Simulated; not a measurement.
Computed properties of CsSnI$_{3}$

CsSnI₃:
```cif
data_CsI3Sn
_chemical_formula_sum 'Cs1 Sn1 I3'
_space_group_name_H-M_alt 'Pm-3m'
_space_group_IT_number 221
_space_group_name_Hall '-P 4 2 3'
_cell_length_a 6.26054
_cell_length_b 6.26054
_cell_length_c 6.26054
_cell_angle_alpha 90.000
_cell_angle_beta 90.000
_cell_angle_gamma 90.000
loop_
_atom_site_label
_atom_site_type_symbol
_atom_site_symmetry_multiplicity
_atom_site_Wyckoff_symbol
_atom_site_fract_x
_atom_site_fract_y
_atom_site_fract_z
_atom_site_occupancy
Cs1 Cs 1 a 0.00000 0.00000 0.00000 1
Sn1 Sn 1 b 0.50000 0.50000 0.50000 1
I1 I 3 c 0.00000 0.50000 0.50000 1
```

Space group Pm-3m (No. 221), cubic perovskite; conventional cell a = 6.2605 Å, b = 6.2605 Å, c = 6.2605 Å, α = 90.00°, β = 90.00°, γ = 90.00°.

Method: plane-wave PAW HSE06. Structure relaxed to zero pressure with the same functional. Other levels are named where they apply.

### Cell and energy

- Volume per atom = 49.08 Å³
- Density = 4.28 g/cm³

### Electronic structure

Band gap: 0.77 eV (direct)
Valence-band maximum: at R
Conduction-band minimum: at R
Gap with spin–orbit coupling: 0.28 eV (at the special points and the edges found without it)

### Mechanics

- Bulk modulus (Birch–Murnaghan fit): 16.6 GPa
- Pressure derivative B′: 4.6

### Charges

- Bader charges: Cs +0.89, Sn +1.04, I -0.64 e

Measured values beside these (the calculation is for a static lattice, so differences also hold thermal and zero-point effects unless the basis says static lattice):

| quantity | measured | HSE06 | basis and source |
|---|---|---|---|
| a (Å) | 6.219 | 6.261 | high temperature; as given in Roberto L. Moreira, Anderson Dias, Journal of Physics and Chemistry of Solids (2007), arXiv:cond-mat/0703451 |

This is a known high-temperature phase of the composition, computed here at zero pressure and temperature. The HSE06 relaxation kept the symmetry of its start; its stability against distortions is not shown here. The volume moved by 17 % from the start of the relaxation. The hybrid was solved on a coarse mesh, the path and, where they were found, the r²SCAN edge points; its band edges are the extreme levels among these. Scalar-relativistic: spin–orbit coupling is off unless named, which matters more the heavier the elements.

Potentials: the later of the program's two PAW sets.
